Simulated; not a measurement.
# C2 (singlet): from Hartree-Fock to the top rungs, cc-pVDZ

How much of the correlation energy of C2 (singlet) does each wave-function method recover here?

Program: an electronic-structure code, Gaussian basis. Level of theory: cc-pVDZ, core rule «outside noble gas», up to 2 orbitals frozen. These are calculated values, not measurements.

Plan: UHF; CCSD(T) on RHF; BCCD(T) on RHF; CISD; CCSDT(Q) on RHF; CCSDT(Q) on UHF; CISDTQ; CCSDTQ on RHF; CCSDTQ on UHF; CASSCF and MRCISD+Q, 8 electrons in 8 orbitals; CASSCF and NEVPT2, 8 electrons in 8 orbitals; Full CI.

9 further runs of the same task are left out: 2 for a known fault of the program, 1 that didn't finish, 6 set aside as unsound or not needed.

### 1 The system

The geometry is a PBE0/def2-TZVP stationary point (not a proven minimum) of the parent state, kept for this charge and spin.

2 atoms, charge 0, spin multiplicity 1.

Atoms are counted from 1 here; the program's logs count them from 0.

Bond lengths: C1–C2 1.301 Å.

In the tables R marks a restricted determinant and U an unrestricted one; 'valence' is the active space of 8 electrons in 8 orbitals; energies count from the table's Hartree-Fock row.

### 2 UHF

Contents of in.yaml:

```yaml
crystal:
  periodic: [false, false, false]
  atoms:
    - {symbol: C, position_ang: [0.000000, 0.000000, 0.000000]}
    - {symbol: C, position_ang: [0.000000, 0.000000, 1.301443]}
basis:
  gaussian: {orbitals: cc-pVDZ}
magnetization: {spin_polarized: true, initial_magnetization: 0}
hamiltonian: {xc: hf}
output: {orbitals: {seedname: orbitals}}
```

On the command line:

```
$ dft run in.yaml --threads 1 --pin off --events-out ev --progress --plain --max-ram 2816MiB --backend cpu
```

Output:

```text
Functional definition: HF
  name "HF"
  cite "Fock, Z. Phys. 61, 126 (1930) doi:10.1007/BF01340294"
  parent pbe
  exchange = exact_x
  correlation = 0
268 factors; integrals over basis functions are off by at most 5.5e-4 eV
mean field evaluation 1: about -2051.1512 eV, gradient 4.4e0 eV
mean field evaluation 2: about -2051.1567 eV, gradient 4.4e0 eV
mean field evaluation 4: about -2051.2976 eV, gradient 2.0e-1 eV
mean field evaluation 8: about -2051.2980 eV, gradient 1.2e-5 eV
mean field evaluation 16: about -2054.5059 eV, gradient 1.7e0 eV
mean field evaluation 32: about -2054.1009 eV, gradient 1.1e0 eV
mean field evaluation 64: about -2054.0508 eV, gradient 2.1e0 eV
mean field evaluation 96: about -2053.8402 eV, gradient 1.4e-5 eV
mean field evaluation 128: about -2053.6248 eV, gradient 6.9e-1 eV
mean field -2054.54871903 eV, -75.5032728013 hartree, gradient 4.0e-5 eV, S^2 1.845999; 12 other end points of the search recorded, 0 dependent functions left out
reference -2054.54871903 eV, -75.5032728013 hartree; 6, 6 occupied and 22, 22 virtual orbitals, 268 factors
Total energy: -2054.54871903 eV, -75.5032728013 hartree
```

It took 0.4 s on 1 thread of AMD EPYC 7R13, shared host.

From the report: ⟨S²⟩ of the determinant 1.846 (pure singlet: 0.00). The determinant is far from a pure spin state, so its energy mixes those of several spin states (harmless only where they are near-degenerate, as at dissociation).

The unrestricted solution breaks the spin symmetry, so the restricted determinant is unstable here.

### 3 CCSD(T) on RHF

Contents of in.yaml:

```yaml
crystal:
  periodic: [false, false, false]
  atoms:
    - {symbol: C, position_ang: [0.000000, 0.000000, 0.000000]}
    - {symbol: C, position_ang: [0.000000, 0.000000, 1.301443]}
basis:
  gaussian: {orbitals: cc-pVDZ}
magnetization: {spin_polarized: false}
correlation: {method: ccsd_t, electrons: outside_noble_gas}
output: {forces: true}
```

Launched as before.

Output, cut to the lines that bear on the results:

```text
Functional definition: HF
  name "HF"
  cite "Fock, Z. Phys. 61, 126 (1930) doi:10.1007/BF01340294"
  parent pbe
[...]
268 factors; integrals over basis functions are off by at most 5.5e-4 eV
[...]
mean field -2052.62516338 eV, -75.4325834348 hartree, gradient 1.0e-6 eV, S^2 0.000000; 10 other end points of the search recorded, 0 dependent functions left out; unrestricted orbitals would lower it
[...]
determinant -2052.62516338 eV, -75.4325834348 hartree, with singles and doubles -2058.44147451 eV, -75.6463289264 hartree
determinant -2051.29804879 eV, -75.3838128731 hartree, with singles and doubles -2059.85668112 eV, -75.6983368103 hartree
[...]
unrestricted determinant -2054.54871903 eV, -75.5032728013 hartree, S^2 1.8460
2 core orbitals not correlated: weight in the atoms' cores, before any rotation towards them, 1.000 or more for the frozen orbitals, at most 0.000 for the correlated occupied ones
reference -2051.29804879 eV, -75.3838128731 hartree; 4, 4 occupied and 22, 22 virtual orbitals, 268 factors
second order -8.56563710 eV of doubles, -0.00000000 eV of singles
cycle   1  -7.33162193 eV  change     1.2e0 eV  update   1.8e-1
[...]
cycle  13  -8.55843417 eV  change   -3.4e-6 eV  update   5.8e-7
perturbative correction -0.76920385 eV, -0.0282677202 hartree
WARN: the results are in doubt because among natural orbitals full CI differs from the method by -0.090 eV
[...]
Total energy: -2060.62568681 eV, -75.7265972480 hartree
Atom 0 at     0.000000     0.000000     0.000000 Å, force    -0.000000    -0.000000     2.072296 eV/Å
Atom 1 at     0.000000     0.000000     1.301443 Å, force    -0.000000    -0.000000    -2.072296 eV/Å
Dipole moment:     0.000000     0.000000    -0.000000 e Å
In doubt: among natural orbitals full CI differs from the method by -0.090 eV
```

Run time: 0.92 s. Hardware: 1 thread of AMD EPYC 7R13, shared host.

From the report: correlation -9.3276 eV; T1 0.040; largest double amplitude 0.29. Mind the lines of doubt at the end of the log.

### 4 BCCD(T) on RHF

Edit in.yaml of step 3 so:

```diff
@@ -8,3 +8,2 @@
 magnetization: {spin_polarized: false}
-correlation: {method: ccsd_t, electrons: outside_noble_gas}
-output: {forces: true}
+correlation: {method: bccd_t, electrons: outside_noble_gas}
```

The command is unchanged.

Output, cut to the lines that bear on the results:

```text
Functional definition: HF
  name "HF"
  cite "Fock, Z. Phys. 61, 126 (1930) doi:10.1007/BF01340294"
  parent pbe
[...]
268 factors; integrals over basis functions are off by at most 5.5e-4 eV
[...]
mean field -2052.62516338 eV, -75.4325834348 hartree, gradient 1.0e-6 eV, S^2 0.000000; 10 other end points of the search recorded, 0 dependent functions left out; unrestricted orbitals would lower it
[...]
determinant -2052.62516338 eV, -75.4325834348 hartree, with singles and doubles -2058.44147451 eV, -75.6463289264 hartree
determinant -2051.29804879 eV, -75.3838128731 hartree, with singles and doubles -2059.85668112 eV, -75.6983368103 hartree
[...]
unrestricted determinant -2054.54871903 eV, -75.5032728013 hartree, S^2 1.8460
2 core orbitals not correlated: weight in the atoms' cores, before any rotation towards them, 1.000 or more for the frozen orbitals, at most 0.000 for the correlated occupied ones
reference -2051.29804879 eV, -75.3838128731 hartree; 4, 4 occupied and 22, 22 virtual orbitals, 268 factors
second order -8.56563710 eV of doubles, -0.00000000 eV of singles
cycle   1  -7.30442230 eV  change     1.2e0 eV  update   1.8e-1
[...]
cycle  12  -8.45687665 eV  change   -3.7e-6 eV  update   3.1e-6
perturbative correction -0.88332944 eV, -0.0324617582 hartree
WARN: the results are in doubt because among natural orbitals full CI differs from the method by -0.099 eV
Total energy: -2060.63825487 eV, -75.7270591158 hartree
In doubt: among natural orbitals full CI differs from the method by -0.099 eV
```

Wall time 0.76 s (1 thread of AMD EPYC 7R13, shared host).

From the report: correlation -9.3402 eV; largest double amplitude 0.29. The program marks this result as in doubt; its last lines say why.

### 5 CISD

Contents of in.yaml:

```yaml
crystal:
  periodic: [false, false, false]
  atoms:
    - {symbol: C, position_ang: [0.000000, 0.000000, 0.000000]}
    - {symbol: C, position_ang: [0.000000, 0.000000, 1.301443]}
basis:
  gaussian: {orbitals: cc-pVDZ}
correlation: {active_space: {ras: {orbitals: [4, 0, 22], electrons: 8, max_holes: 2, max_particles: 2}, fixed_orbitals: true}}
```

The command is unchanged.

Output:

```text
Functional definition: HF
  name "HF"
  cite "Fock, Z. Phys. 61, 126 (1930) doi:10.1007/BF01340294"
  parent pbe
  exchange = exact_x
  correlation = 0
268 factors; integrals over basis functions are off by at most 5.5e-4 eV
mean field evaluation 1: about -2051.1512 eV, gradient 6.3e0 eV
mean field evaluation 2: about -2051.1567 eV, gradient 6.3e0 eV
mean field evaluation 4: about -2051.2976 eV, gradient 2.9e-1 eV
mean field evaluation 8: about -2051.2980 eV, gradient 8.6e-6 eV
mean field evaluation 16: about -2052.6269 eV, gradient 2.1e-1 eV
mean field evaluation 32: about -2051.2919 eV, gradient 1.0e-1 eV
mean field evaluation 64: about -2052.6250 eV, gradient 1.9e-1 eV
mean field -2052.62516338 eV, -75.4325834348 hartree, gradient 1.0e-6 eV, S^2 0.000000; 9 other end points of the search recorded, 0 dependent functions left out
reference -2052.62516338 eV, -75.4325834348 hartree; 6, 6 occupied and 22, 22 virtual orbitals, 268 factors
state -2058.00743363 eV, -75.6303782183 hartree
Total energy: -2058.00743363 eV, -75.6303782183 hartree
```

It took 0.62 s on 1 thread of AMD EPYC 7R13, shared host.

From the report: 1,475 determinants.

### 6 CCSDT(Q) on RHF

Contents of in.yaml:

```yaml
crystal:
  periodic: [false, false, false]
  atoms:
    - {symbol: C, position_ang: [0.000000, 0.000000, 0.000000]}
    - {symbol: C, position_ang: [0.000000, 0.000000, 1.301443]}
basis:
  gaussian: {orbitals: cc-pVDZ}
magnetization: {spin_polarized: false}
correlation: {method: ccsdt_q, electrons: outside_noble_gas}
```

The command is unchanged.

Output, cut to the lines that bear on the results:

```text
Functional definition: HF
  name "HF"
  cite "Fock, Z. Phys. 61, 126 (1930) doi:10.1007/BF01340294"
  parent pbe
[...]
496 factors; integrals over basis functions are off by at most 1.5e-7 eV
[...]
mean field -2052.62517662 eV, -75.4325839214 hartree, gradient 1.9e-6 eV, S^2 0.000000; 9 other end points of the search recorded, 0 dependent functions left out; unrestricted orbitals would lower it
[...]
determinant -2052.62517662 eV, -75.4325839214 hartree, with singles and doubles -2058.44151218 eV, -75.6463303109 hartree
determinant -2051.29806623 eV, -75.3838135141 hartree, with singles and doubles -2059.85671374 eV, -75.6983380088 hartree
[...]
unrestricted determinant -2054.54874267 eV, -75.5032736698 hartree, S^2 1.8460
2 core orbitals not correlated: weight in the atoms' cores, before any rotation towards them, 1.000 or more for the frozen orbitals, at most 0.000 for the correlated occupied ones
reference -2051.29806623 eV, -75.3838135141 hartree; 4, 4 occupied and 22, 22 virtual orbitals, 496 factors
second order -8.56566696 eV of doubles, -0.00000000 eV of singles
cycle   1  -7.33164043 eV  change     1.2e0 eV  update   2.0e-1
[...]
cycle  19  -9.29199222 eV  change   -3.9e-7 eV  update   8.2e-8
perturbative correction -0.12630480 eV, -0.0046416159 hartree
WARN: these amplitudes may be one of several solutions (largest doubles amplitude 0.36, level shift 0.16 eV)
Total energy: -2060.71636326 eV, -75.7299295459 hartree
```

It took 1.6 s on 1 thread of AMD EPYC 7R13, shared host.

From the report: correlation -9.4183 eV; T1 0.040; largest double amplitude 0.36. The report flags that the cluster equations may have other roots.

### 7 CCSDT(Q) on UHF

Edit in.yaml of step 6 so:

```diff
@@ -7,3 +7,3 @@
   gaussian: {orbitals: cc-pVDZ}
-magnetization: {spin_polarized: false}
+magnetization: {spin_polarized: true, initial_magnetization: 0}
 correlation: {method: ccsdt_q, electrons: outside_noble_gas}
```

Launched as before.

Output:

```text
Functional definition: HF
  name "HF"
  cite "Fock, Z. Phys. 61, 126 (1930) doi:10.1007/BF01340294"
  parent pbe
  exchange = exact_x
  correlation = 0
496 factors; integrals over basis functions are off by at most 1.5e-7 eV
mean field evaluation 1: about -2051.1512 eV, gradient 4.4e0 eV
mean field evaluation 2: about -2051.1568 eV, gradient 4.4e0 eV
mean field evaluation 4: about -2051.2976 eV, gradient 2.0e-1 eV
mean field evaluation 8: about -2051.2981 eV, gradient 5.4e-6 eV
mean field evaluation 16: about -2054.5096 eV, gradient 1.7e0 eV
mean field evaluation 32: about -2053.1195 eV, gradient 9.0e0 eV
mean field evaluation 64: about -2053.6486 eV, gradient 3.5e-1 eV
mean field evaluation 96: about -2053.6492 eV, gradient 6.8e-5 eV
mean field evaluation 128: about -2054.2110 eV, gradient 1.3e0 eV
mean field evaluation 160: about -2053.6702 eV, gradient 2.8e-2 eV
mean field evaluation 192: about -2053.8403 eV, gradient 1.5e-2 eV
mean field evaluation 224: about -2045.3471 eV, gradient 6.1e-1 eV
mean field evaluation 256: about -2054.1963 eV, gradient 6.1e-1 eV
mean field evaluation 288: about -2053.8403 eV, gradient 5.2e-4 eV
mean field evaluation 320: about -2052.0141 eV, gradient 4.8e0 eV
mean field evaluation 352: about -2050.6890 eV, gradient 8.1e0 eV
mean field evaluation 384: about -2052.5980 eV, gradient 1.9e0 eV
mean field evaluation 416: about -2048.7790 eV, gradient 3.8e0 eV
mean field evaluation 448: about -2053.6497 eV, gradient 3.7e-2 eV
mean field evaluation 480: about -2053.8403 eV, gradient 1.3e-6 eV
mean field evaluation 512: about -2053.6492 eV, gradient 2.2e-4 eV
mean field evaluation 544: about -2053.6492 eV, gradient 3.3e-2 eV
mean field evaluation 576: about -2053.3143 eV, gradient 5.7e0 eV
mean field evaluation 608: about -2052.6252 eV, gradient 1.7e-3 eV
mean field evaluation 640: about -2052.6252 eV, gradient 2.6e-6 eV
mean field evaluation 672: about -2052.6252 eV, gradient 6.4e-4 eV
mean field evaluation 704: about -2053.6576 eV, gradient 6.8e-1 eV
mean field evaluation 736: about -2053.8352 eV, gradient 2.6e-1 eV
mean field evaluation 768: about -2053.6697 eV, gradient 4.6e-2 eV
mean field evaluation 800: about -2052.6252 eV, gradient 2.3e-3 eV
mean field evaluation 832: about -2051.2517 eV, gradient 8.4e-1 eV
mean field evaluation 864: about -2052.9529 eV, gradient 3.6e0 eV
mean field -2054.54874267 eV, -75.5032736698 hartree, gradient 1.8e-6 eV, S^2 1.845993; 23 other end points of the search recorded, 0 dependent functions left out
determinant -2054.54874267 eV, -75.5032736698 hartree, with singles and doubles -2059.72668794 eV, -75.6935596490 hartree
determinant -2054.26539845 eV, -75.4928609620 hartree, with singles and doubles -2059.92604843 eV, -75.7008860117 hartree
determinant -2053.84025791 eV, -75.4772373353 hartree, with singles and doubles -2059.06048245 eV, -75.6690770488 hartree
determinant -2053.67025629 eV, -75.4709898910 hartree, with singles and doubles -2059.76242369 eV, -75.6948729134 hartree
determinant -2053.64919142 eV, -75.4702157712 hartree, with singles and doubles -2059.77388041 eV, -75.6952939401 hartree
determinant -2052.62517662 eV, -75.4325839214 hartree, with singles and doubles -2058.44130645 eV, -75.6463227505 hartree
determinant -2054.54874267 eV, -75.5032736698 hartree, with singles and doubles -2059.87233497 eV, -75.6989120785 hartree
determinant -2054.26539845 eV, -75.4928609620 hartree, with singles and doubles -2060.08285883 eV, -75.7066486877 hartree
determinant -2053.67025629 eV, -75.4709898910 hartree, with singles and doubles -2059.78072077 eV, -75.6955453188 hartree
determinant -2053.64919142 eV, -75.4702157712 hartree, with singles and doubles -2059.78627142 eV, -75.6957493015 hartree
[... 1 line left out ...]
2 core orbitals not correlated: weight in the atoms' cores, before any rotation towards them, 1.000 or more for the frozen orbitals, at most 0.000 for the correlated occupied ones
[... 1 line left out ...]
second order -4.50600308 eV of doubles, -0.00000000 eV of singles
[... 327 lines left out ...]
the amplitudes didn't converge, or were refused; trying again from the screening CCSD amplitudes
[... 324 lines left out ...]
Error: not converged in 300 cycles: update norm 2.218e-2, energy change 1.862e-2 eV, smallest ratio of the change in the update to the step in singles and doubles: 4.6e-4
```

It took 57 s on 1 thread of AMD EPYC 7R13, shared host; peak memory 0.28 GiB.

The run did not converge; it gives no energy for the table.

### 8 CISDTQ

Contents of in.yaml:

```yaml
crystal:
  periodic: [false, false, false]
  atoms:
    - {symbol: C, position_ang: [0.000000, 0.000000, 0.000000]}
    - {symbol: C, position_ang: [0.000000, 0.000000, 1.301443]}
basis:
  gaussian: {orbitals: cc-pVDZ}
correlation: {active_space: {ras: {orbitals: [4, 0, 22], electrons: 8, max_holes: 4, max_particles: 4}, fixed_orbitals: true}}
```

The command is unchanged.

Output:

```text
Functional definition: HF
  name "HF"
  cite "Fock, Z. Phys. 61, 126 (1930) doi:10.1007/BF01340294"
  parent pbe
  exchange = exact_x
  correlation = 0
268 factors; integrals over basis functions are off by at most 5.5e-4 eV
mean field evaluation 1: about -2051.1512 eV, gradient 6.3e0 eV
mean field evaluation 2: about -2051.1567 eV, gradient 6.3e0 eV
mean field evaluation 4: about -2051.2976 eV, gradient 2.9e-1 eV
mean field evaluation 8: about -2051.2980 eV, gradient 8.6e-6 eV
mean field evaluation 16: about -2052.6269 eV, gradient 2.1e-1 eV
mean field evaluation 32: about -2051.2919 eV, gradient 1.0e-1 eV
mean field evaluation 64: about -2052.6250 eV, gradient 1.9e-1 eV
mean field -2052.62516338 eV, -75.4325834348 hartree, gradient 1.0e-6 eV, S^2 0.000000; 9 other end points of the search recorded, 0 dependent functions left out
reference -2052.62516338 eV, -75.4325834348 hartree; 6, 6 occupied and 22, 22 virtual orbitals, 268 factors
state -2060.39317846 eV, -75.7180527236 hartree
Total energy: -2060.39317846 eV, -75.7180527236 hartree
```

Wall time 4.4 s (1 thread of AMD EPYC 7R13, shared host).

From the report: 410,937 determinants.

### 9 CCSDTQ on RHF

Contents of in.yaml:

```yaml
crystal:
  periodic: [false, false, false]
  atoms:
    - {symbol: C, position_ang: [0.000000, 0.000000, 0.000000]}
    - {symbol: C, position_ang: [0.000000, 0.000000, 1.301443]}
basis:
  gaussian: {orbitals: cc-pVDZ}
magnetization: {spin_polarized: false}
correlation: {method: ccsdtq, electrons: outside_noble_gas}
```

On the command line:

```
$ dft run in.yaml --threads 2 --pin off --events-out ev --progress --plain --max-ram 16896MiB --backend cuda --devices 0, --max-vram 18GiB
```

Output, cut to the lines that bear on the results:

```text
Functional definition: HF
  name "HF"
  cite "Fock, Z. Phys. 61, 126 (1930) doi:10.1007/BF01340294"
  parent pbe
[...]
496 factors; integrals over basis functions are off by at most 1.5e-7 eV
[...]
mean field -2052.62517662 eV, -75.4325839214 hartree, gradient 7.5e-7 eV, S^2 0.000000; 10 other end points of the search recorded, 0 dependent functions left out; unrestricted orbitals would lower it
[...]
determinant -2052.62517662 eV, -75.4325839214 hartree, with singles and doubles -2058.44151290 eV, -75.6463303372 hartree
determinant -2051.29806623 eV, -75.3838135141 hartree, with singles and doubles -2059.85671841 eV, -75.6983381805 hartree
[...]
unrestricted determinant -2054.54874267 eV, -75.5032736698 hartree, S^2 1.8460
2 core orbitals not correlated: weight in the atoms' cores, before any rotation towards them, 1.000 or more for the frozen orbitals, at most 0.000 for the correlated occupied ones
reference -2051.29806623 eV, -75.3838135141 hartree; 4, 4 occupied and 22, 22 virtual orbitals, 496 factors
second order -8.56566696 eV of doubles, -0.00000000 eV of singles
cycle   1  -7.33164600 eV  change     1.2e0 eV  update   2.0e-1
[...]
cycle  20  -9.36911036 eV  change   -3.6e-7 eV  update   2.6e-7
WARN: these amplitudes may be one of several solutions (largest doubles amplitude 0.36, level shift 0.16 eV)
Total energy: -2060.66717659 eV, -75.7281219693 hartree
```

It took 3.8 s on 1 × H100 (card shared with other runs) with 2 threads of AMD EPYC 7R13, shared host; peak host memory 0.85 GiB.

From the report: correlation -9.3691 eV; T1 0.040; largest double amplitude 0.36. The report flags that the cluster equations may have other roots.

### 10 CCSDTQ on UHF

Edit in.yaml of step 9 so:

```diff
@@ -7,3 +7,3 @@
   gaussian: {orbitals: cc-pVDZ}
-magnetization: {spin_polarized: false}
+magnetization: {spin_polarized: true, initial_magnetization: 0}
 correlation: {method: ccsdtq, electrons: outside_noble_gas}
```

Same command.

Output, cut to the lines that bear on the results:

```text
Functional definition: HF
  name "HF"
  cite "Fock, Z. Phys. 61, 126 (1930) doi:10.1007/BF01340294"
  parent pbe
[...]
496 factors; integrals over basis functions are off by at most 1.5e-7 eV
[...]
mean field -2054.54874267 eV, -75.5032736698 hartree, gradient 1.8e-6 eV, S^2 1.845993; 21 other end points of the search recorded, 0 dependent functions left out
determinant -2054.54874267 eV, -75.5032736698 hartree, with singles and doubles -2059.72668684 eV, -75.6935596085 hartree
determinant -2054.26539845 eV, -75.4928609620 hartree, with singles and doubles -2059.92604625 eV, -75.7008859316 hartree
determinant -2053.84025791 eV, -75.4772373353 hartree, with singles and doubles -2059.06048239 eV, -75.6690770467 hartree
determinant -2053.67025626 eV, -75.4709898899 hartree, with singles and doubles -2059.76242448 eV, -75.6948729425 hartree
[...]
determinant -2054.54874267 eV, -75.5032736698 hartree, with singles and doubles -2059.87233215 eV, -75.6989119749 hartree
determinant -2054.26539845 eV, -75.4928609620 hartree, with singles and doubles -2060.08285730 eV, -75.7066486313 hartree
determinant -2053.67025626 eV, -75.4709898899 hartree, with singles and doubles -2059.78071731 eV, -75.6955451917 hartree
determinant -2053.64919142 eV, -75.4702157712 hartree, with singles and doubles -2059.78627005 eV, -75.6957492512 hartree
2 core orbitals not correlated: weight in the atoms' cores, before any rotation towards them, 1.000 or more for the frozen orbitals, at most 0.000 for the correlated occupied ones
reference -2054.26539845 eV, -75.4928609620 hartree; 4, 4 occupied and 22, 22 virtual orbitals, 496 factors
second order -4.50600279 eV of doubles, -0.00000000 eV of singles
cycle   1  -5.00041388 eV  change   -4.9e-1 eV  update   1.1e-1
[...]
cycle  43  -6.41658921 eV  change    2.2e-7 eV  update   2.4e-7
WARN: these amplitudes may be one of several solutions (largest doubles amplitude 0.79, level shift 0.00 eV)
Total energy: -2060.68198766 eV, -75.7286662662 hartree
```

Run time: 36 s. Hardware: 1 × H100 (card shared with other runs) with 2 threads of AMD EPYC 7R13, shared host; peak host memory 0.87 GiB.

From the report: ⟨S²⟩ of the determinant 1.221 (pure singlet: 0.00); correlation -6.4166 eV; T1 0.340; largest double amplitude 0.79. The determinant is far from a pure spin state, so its energy mixes those of several spin states (harmless only where they are near-degenerate, as at dissociation). The report flags that the cluster equations may have other roots.

(Continued in part 2 of 2.)
